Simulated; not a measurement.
# P₂ (triplet): the correlation ladder at distance P1–P2 = 2.891 Å, 6-31G, part 2 of 2

Gaussian basis; 6-31G, core rule «outside noble gas», up to 10 orbitals frozen.

## Step 11: CCSDTQ on UHF

The input, in.yaml:

```yaml
crystal:
  periodic: [false, false, false]
  atoms:
    - {symbol: P, position_ang: [0.000000, 0.000000, 0.000000]}
    - {symbol: P, position_ang: [0.000000, 0.000000, 2.891000]}
basis:
  gaussian: {orbitals: 6-31G}
magnetization: {spin_polarized: true, initial_magnetization: 2}
correlation: {method: ccsdtq, electrons: outside_noble_gas}
```

On the command line:

```bash
$ dft run in.yaml --threads 1 --pin off --events-out ev --progress --plain --max-ram 2393MiB
```

What it wrote (excerpt; [...] marks lines left out):

```text
Functional definition: HF
  name "HF"
  cite "Fock, Z. Phys. 61, 126 (1930) doi:10.1007/BF01340294"
  parent pbe
[...]
488 factors; integrals over basis functions are off by at most 4.0e-8 eV
[...]
mean field -18539.98549008 eV, -681.3318999070 hartree, gradient 2.8e-6 eV, S^2 3.628624; 37 other end points of the search recorded, 0 dependent functions left out
determinant -18539.98549008 eV, -681.3318999070 hartree, with singles and doubles -18541.92318109 eV, -681.4031087380 hartree
determinant -18539.12402256 eV, -681.3002415593 hartree, with singles and doubles -18541.82392927 eV, -681.3994613011 hartree
determinant -18539.00990803 eV, -681.2960479278 hartree, with singles and doubles -18539.84493031 eV, -681.3267344308 hartree
determinant -18538.74175607 eV, -681.2861935252 hartree, with singles and doubles -18540.72698668 eV, -681.3591494045 hartree
[...]
determinant -18536.42797442 eV, -681.2011636177 hartree, with singles and doubles -18540.62488767 eV, -681.3553973349 hartree
determinant -18539.11209246 eV, -681.2998031363 hartree, with singles and doubles -18541.83484087 eV, -681.3998622947 hartree
determinant -18537.07391398 eV, -681.2249014589 hartree, with singles and doubles -18541.66825630 eV, -681.3937404248 hartree
10 core orbitals not correlated: weight in the atoms' cores, before any rotation towards them, 1.000 or more for the frozen orbitals, at most 0.000 for the correlated occupied ones
reference -18539.98549008 eV, -681.3318999070 hartree; 6, 4 occupied and 10, 12 virtual orbitals, 488 factors
second order -0.92044016 eV of doubles, -0.00000000 eV of singles
cycle   1  -1.18416253 eV  change   -2.6e-1 eV  update   7.2e-2
[...]
cycle  28  -2.63421403 eV  change   -1.5e-7 eV  update   4.8e-7
WARN: these amplitudes may be one of several solutions (largest doubles amplitude 1.08, level shift 0.00 eV)
Total energy: -18542.61970411 eV, -681.4287054869 hartree
```

Wall time 2.2 min (1 thread of Arm Neoverse V1, shared host); peak memory 0.38 GiB.

From the report: ⟨S²⟩ of the determinant 3.629 (pure triplet: 2.00); correlation -2.6342 eV; T1 0.106; largest double amplitude 1.08. The determinant is far from a pure spin state, so its energy mixes those of several spin states (harmless only where they are near-degenerate, as at dissociation). The report flags that the cluster equations may have other roots.

## Step 12: CASSCF and MRCISD+Q, 4 electrons in 4 orbitals

The input, in.yaml:

```yaml
crystal:
  periodic: [false, false, false]
  atoms:
    - {symbol: P, position_ang: [0.000000, 0.000000, 0.000000]}
    - {symbol: P, position_ang: [0.000000, 0.000000, 2.891000]}
basis:
  gaussian: {orbitals: 6-31G}
magnetization: {spin_polarized: false, initial_magnetization: 2}
correlation: {method: fic_mrcisd_q, electrons: outside_noble_gas, active_space: {window: {electrons: 4, orbitals: 4}}}
```

Same command.

What it wrote (excerpt; [...] marks lines left out):

```text
Functional definition: HF
  name "HF"
  cite "Fock, Z. Phys. 61, 126 (1930) doi:10.1007/BF01340294"
  parent pbe
[...]
280 factors; integrals over basis functions are off by at most 1.3e-4 eV
[...]
mean field -18537.93819574 eV, -681.2566632278 hartree, gradient 2.5e-6 eV, S^2 2.000000; 17 other end points of the search recorded, 0 dependent functions left out
reference -18537.06104283 eV, -681.2244284527 hartree; 16, 14 occupied and 10, 12 virtual orbitals, 280 factors
state -18539.90749683 eV, -681.3290337079 hartree
contracted CI cycle   1: correlation 0.00000000 eV, 0.0000000000 hartree, residual 7.89e0 eV
contracted CI cycle   2: correlation -2.15160764 eV, -0.0790701224 hartree, residual 1.82e0 eV
contracted CI cycle   3: correlation -2.34231292 eV, -0.0860784120 hartree, residual 9.02e-1 eV
contracted CI cycle   4: correlation -2.37662868 eV, -0.0873394932 hartree, residual 3.37e-1 eV
contracted CI cycle   5: correlation -2.38043439 eV, -0.0874793504 hartree, residual 8.12e-2 eV
contracted CI cycle   6: correlation -2.38065072 eV, -0.0874873002 hartree, residual 2.24e-2 eV
contracted CI cycle   7: correlation -2.38066837 eV, -0.0874879487 hartree, residual 7.03e-3 eV
contracted CI cycle   8: correlation -2.38067021 eV, -0.0874880164 hartree, residual 2.26e-3 eV
contracted CI cycle   9: correlation -2.38067044 eV, -0.0874880252 hartree, residual 1.04e-3 eV
contracted CI cycle  10: correlation -2.38067050 eV, -0.0874880273 hartree, residual 5.11e-4 eV
state -18539.90749683 eV, -681.3290337079 hartree; corrected -18542.73437086 eV, -681.4329194125 hartree
Total energy: -18542.73437086 eV, -681.4329194125 hartree
```

Run time: 1.4 s. Hardware: 1 thread of Arm Neoverse V1, shared host.

From the report: 8 determinants; active occupations 1.16, 1.16, 0.84, 0.84.

## Step 13: CASSCF and NEVPT2, 4 electrons in 4 orbitals

The input, in.yaml:

```yaml
crystal:
  periodic: [false, false, false]
  atoms:
    - {symbol: P, position_ang: [0.000000, 0.000000, 0.000000]}
    - {symbol: P, position_ang: [0.000000, 0.000000, 2.891000]}
basis:
  gaussian: {orbitals: 6-31G}
magnetization: {spin_polarized: false, initial_magnetization: 2}
correlation: {method: sc_nevpt2, electrons: outside_noble_gas, active_space: {window: {electrons: 4, orbitals: 4}}}
```

The command is unchanged.

What it wrote (excerpt; [...] marks lines left out):

```text
Functional definition: HF
  name "HF"
  cite "Fock, Z. Phys. 61, 126 (1930) doi:10.1007/BF01340294"
  parent pbe
[...]
280 factors; integrals over basis functions are off by at most 1.3e-4 eV
[...]
mean field -18537.93819574 eV, -681.2566632278 hartree, gradient 2.5e-6 eV, S^2 2.000000; 17 other end points of the search recorded, 0 dependent functions left out
reference -18537.06104283 eV, -681.2244284527 hartree; 16, 14 occupied and 10, 12 virtual orbitals, 280 factors
state -18539.90749683 eV, -681.3290337079 hartree
state -18539.90749683 eV, -681.3290337079 hartree; corrected -18541.63133384 eV, -681.3923835494 hartree
Total energy: -18541.63133384 eV, -681.3923835494 hartree
```

Run time: 1.1 s. Hardware: 1 thread of Arm Neoverse V1, shared host.

From the report: 8 determinants; active occupations 1.16, 1.16, 0.84, 0.84.

## Step 14: CASSCF and MRCISD+Q, 10 electrons in 8 orbitals

The input, in.yaml:

```yaml
crystal:
  periodic: [false, false, false]
  atoms:
    - {symbol: P, position_ang: [0.000000, 0.000000, 0.000000]}
    - {symbol: P, position_ang: [0.000000, 0.000000, 2.891000]}
basis:
  gaussian: {orbitals: 6-31G}
magnetization: {spin_polarized: false, initial_magnetization: 2}
correlation: {method: fic_mrcisd_q, electrons: outside_noble_gas, active_space: {window: {electrons: 10, orbitals: 8}, shells: [{species: P, l: s, shell: 3}, {species: P, l: p, shell: 3}]}}
```

The command is unchanged.

What it wrote (excerpt; [...] marks lines left out):

```text
Functional definition: HF
  name "HF"
  cite "Fock, Z. Phys. 61, 126 (1930) doi:10.1007/BF01340294"
  parent pbe
[...]
488 factors; integrals over basis functions are off by at most 4.0e-8 eV
[...]
mean field -18537.93832744 eV, -681.2566680674 hartree, gradient 2.5e-6 eV, S^2 2.000000; 16 other end points of the search recorded, 0 dependent functions left out
reference -18537.93832744 eV, -681.2566680674 hartree; 16, 14 occupied and 10, 12 virtual orbitals, 488 factors
state -18541.56440304 eV, -681.3899238881 hartree
contracted CI cycle   1: correlation 0.00000000 eV, 0.0000000000 hartree, residual 6.14e0 eV
contracted CI cycle   2: correlation -0.96112686 eV, -0.0353207605 hartree, residual 1.11e0 eV
contracted CI cycle   3: correlation -0.99437466 eV, -0.0365425948 hartree, residual 1.86e-1 eV
contracted CI cycle   4: correlation -0.99540083 eV, -0.0365803060 hartree, residual 3.68e-2 eV
contracted CI cycle   5: correlation -0.99543797 eV, -0.0365816705 hartree, residual 8.57e-3 eV
contracted CI cycle   6: correlation -0.99543977 eV, -0.0365817367 hartree, residual 2.07e-3 eV
contracted CI cycle   7: correlation -0.99543987 eV, -0.0365817406 hartree, residual 4.26e-4 eV
state -18541.56440304 eV, -681.3899238881 hartree; corrected -18542.58753742 eV, -681.4275233831 hartree
Total energy: -18542.58753742 eV, -681.4275233831 hartree
Checks for a lower state left out: starts, orbital_swaps
```

It took 3.2 s on 1 thread of Arm Neoverse V1, shared host.

From the report: 396 determinants; active occupations 2.00, 2.00, 1.68, 1.20, 1.20, 0.80, 0.80, 0.32.

## Step 15: CASSCF and NEVPT2, 10 electrons in 8 orbitals

The input, in.yaml:

```yaml
crystal:
  periodic: [false, false, false]
  atoms:
    - {symbol: P, position_ang: [0.000000, 0.000000, 0.000000]}
    - {symbol: P, position_ang: [0.000000, 0.000000, 2.891000]}
basis:
  gaussian: {orbitals: 6-31G}
magnetization: {spin_polarized: false, initial_magnetization: 2}
correlation: {method: sc_nevpt2, electrons: outside_noble_gas, active_space: {window: {electrons: 10, orbitals: 8}, shells: [{species: P, l: s, shell: 3}, {species: P, l: p, shell: 3}]}}
```

Launched as before.

What it wrote (excerpt; [...] marks lines left out):

```text
Functional definition: HF
  name "HF"
  cite "Fock, Z. Phys. 61, 126 (1930) doi:10.1007/BF01340294"
  parent pbe
[...]
488 factors; integrals over basis functions are off by at most 4.0e-8 eV
[...]
mean field -18537.93832744 eV, -681.2566680674 hartree, gradient 2.5e-6 eV, S^2 2.000000; 16 other end points of the search recorded, 0 dependent functions left out
reference -18537.93832744 eV, -681.2566680674 hartree; 16, 14 occupied and 10, 12 virtual orbitals, 488 factors
state -18541.56440304 eV, -681.3899238881 hartree
state -18541.56440304 eV, -681.3899238881 hartree; corrected -18542.26702244 eV, -681.4157446746 hartree
Total energy: -18542.26702244 eV, -681.4157446746 hartree
Checks for a lower state left out: starts, orbital_swaps
```

Wall time 2.6 s (1 thread of Arm Neoverse V1, shared host).

From the report: 396 determinants; active occupations 2.00, 2.00, 1.68, 1.20, 1.20, 0.80, 0.80, 0.32.

## Step 16: Full CI

The input, in.yaml:

```yaml
crystal:
  periodic: [false, false, false]
  atoms:
    - {symbol: P, position_ang: [0.000000, 0.000000, 0.000000]}
    - {symbol: P, position_ang: [0.000000, 0.000000, 2.891000]}
basis:
  gaussian: {orbitals: 6-31G}
magnetization: {spin_polarized: false, initial_magnetization: 2}
correlation: {method: fci, electrons: outside_noble_gas}
```

The command is unchanged.

What it wrote (excerpt; [...] marks lines left out):

```text
Functional definition: HF
  name "HF"
  cite "Fock, Z. Phys. 61, 126 (1930) doi:10.1007/BF01340294"
  parent pbe
[...]
488 factors; integrals over basis functions are off by at most 4.0e-8 eV
[...]
mean field -18537.93832744 eV, -681.2566680674 hartree, gradient 2.5e-6 eV, S^2 2.000000; 16 other end points of the search recorded, 0 dependent functions left out
[...]
determinant -18537.06117053 eV, -681.2244331455 hartree, with singles and doubles -18541.67170811 eV, -681.3938672767 hartree
determinant -18536.33206077 eV, -681.1976388560 hartree, with singles and doubles -18540.53855893 eV, -681.3522248124 hartree
determinant -18535.62467052 eV, -681.1716427440 hartree, with singles and doubles -18538.29986641 eV, -681.2699543796 hartree
determinant -18537.06117053 eV, -681.2244331455 hartree, with singles and doubles -18542.70849091 eV, -681.4319683417 hartree
unrestricted determinant -18539.98549008 eV, -681.3318999070 hartree, S^2 3.6286
10 core orbitals not correlated: weight in the atoms' cores, before any rotation towards them, 1.000 or more for the frozen orbitals, at most 0.000 for the correlated occupied ones
reference -18537.06117053 eV, -681.2244331455 hartree; 6, 4 occupied and 10, 12 virtual orbitals, 488 factors
state -18542.59965378 eV, -681.4279686511 hartree
Total energy: -18542.59965378 eV, -681.4279686511 hartree
```

It took 54 s on 1 thread of Arm Neoverse V1, shared host; peak memory 0.37 GiB.

From the report: 2,388,528 determinants, symmetry B1u.

## Step 17: Natural occupations

Natural occupations of the FCI state about the gap (report; correlated orbitals 1 to 10): 1.986, 1.979, 1.711, 1.213, 1.213, 0.781, 0.781, 0.289, 0.009, 0.007. The count of effectively unpaired electrons, Σ n²(2 − n)², is 4.13; a single determinant of this spin has 2.

## Step 18: Misses and costs

The yardstick is full CI for this spin, exact in this basis with these frozen cores. Rows without a time come out of other runs: HF, MP2 and CCSD of CCSD(T), CCSDT of CCSDT(Q), CASSCF and MRCISD of the multireference runs.

Differences are taken before rounding.

```
          method  energy from the lowest RHF (meV)  from FCI (meV)     time
            RMP2                           -3375.3         +1286.2         
            CISD                           -2748.8         +1912.7    1.3 s
           RCCSD                           -4770.1          -108.6         
        RCCSD(T)                           -5978.7         -1317.2    4.2 s
         BCCD(T)                           -6203.1         -1541.6    4.5 s
          RCCSDT                           -5661.5         -1000.0         
          CISDTQ                           -4594.8           +66.7    7.5 s
       RCCSDT(Q)                           -3895.9          +765.6     14 s
         RCCSDTQ                           -4685.4           -23.9  1.9 min
     CASSCF pair                           -1969.3         +2692.2         
     NEVPT2 pair                           -3693.1          +968.3    1.1 s
     MRCISD pair                           -4350.0          +311.5         
   MRCISD+Q pair                           -4796.2          -134.7    1.4 s
  CASSCF valence                           -3626.2         +1035.3         
  NEVPT2 valence                           -4328.8          +332.6    2.6 s
  MRCISD valence                           -4621.6           +39.8         
MRCISD+Q valence                           -4649.3           +12.1    3.2 s
             FCI                           -4661.5               0     54 s
```

Among the levels timed on like hardware and quicker than the yardstick, those that no quicker one beats, quickest first: NEVPT2 pair (1.1 s, +968.3 meV); MRCISD+Q pair (1.4 s, -134.7 meV); MRCISD+Q valence (3.2 s, +12.1 meV).

Left out of the table: RHF, UHF, UMP2, UCCSD, UCCSD(T), UCCSDT, UCCSDT(Q), UCCSDTQ (another determinant or state than the rows shown).


## Step 19: Summary of results

The summary covers parts 1 to 2.

| quantity | value |
| --- | --- |
| FCI below the RHF energy | -4.6615 eV |
| RMP2 from FCI | +1286.2 meV |
| RCCSD from FCI | -108.6 meV |
| RCCSD(T) from FCI | -1317.2 meV |
| RCCSDT(Q) from FCI | +765.6 meV |
| NEVPT2 pair from FCI | +968.3 meV |
| MRCISD+Q pair from FCI | -134.7 meV |
| NEVPT2 valence from FCI | +332.6 meV |
| levels within 1 kcal/mol (43 meV) | RCCSDTQ, MRCISD valence, MRCISD+Q valence |
| T1 diagnostic | 0.028 |
| effectively unpaired electrons | 4.13 |

In words: RCCSD(T) misses by -1317.2 meV, 28.3 % of the correlation energy. RCCSD, RCCSD(T), BCCD(T), RCCSDT, RCCSDTQ, MRCISD+Q pair fall below full CI, which methods that aren't variational can do. The occupations show strong static correlation (4.1 unpaired electrons where one determinant has 2). Of the multireference levels listed MRCISD+Q valence comes nearest in total energy (+12.1 meV), which doesn't show that its space is the better one. Coupled cluster took another determinant than the lowest Hartree-Fock one. These misses are within one basis, not against nature.

MRCISD+Q valence reaches 12.1 meV from the reference in 3.2 s, where FCI took 54 s; the quickest level in the cost chart, NEVPT2 pair, takes 1.1 s and misses by 968.3 meV.
